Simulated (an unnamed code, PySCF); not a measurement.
**How well does each level of theory give the band gap of zinc-blende AlN (metastable phase)?**

Reference value: 5.34 eV (measured, temperature not stated, not corrected to a static lattice; as tabulated in Deguchi et al. (2016), arXiv:1512.06930).

### Question
Which of these levels comes closest to the reference?
A) PBE (unnamed code)
B) PBEsol-D3(BJ) (unnamed code)
C) r²SCAN+rVV10 (unnamed code)
D) G0W0@PBE0 (PySCF)

### Answer
D, G0W0@PBE0 (PySCF)

```tsv
level (code)	value (eV)	cell (Å³/atom)	difference (eV)
PBE (unnamed code)	3.32 (indirect)	10.50	-2.02
PBEsol-D3(BJ) (unnamed code)	3.20 (indirect)	10.31	-2.14
r²SCAN+rVV10 (unnamed code)	3.90 (indirect)	10.39	-1.44
G0W0@PBE0 (PySCF)	5.79 ± 0.2	10.50	+0.45
```

Closest of these to the reference: G0W0@PBE0 (+0.45 eV). Farthest off: PBE (-2.02 eV), PBEsol-D3(BJ) (-2.14 eV). Of these only G0W0@PBE0 lands within 1 eV.

Semilocal Kohn–Sham gaps run low as a rule, and all computed values are for a static lattice, while measured ones hold electron–phonon shifts unless said otherwise.  A ± on a computed value is a rough bar: the spread of its extrapolation, a floor set from checks against published values, or a statistical error. Values are at the measured cell; PBEsol-D3(BJ) at the level's own relaxed cell; r²SCAN+rVV10 at the level's own relaxed cell. Cutoffs differ between the levels. The unnamed code's density-functional and Hartree–Fock values are scalar-relativistic unless marked +SOC, with PAW data made under PBE.

Differences are worked out from the printed values.
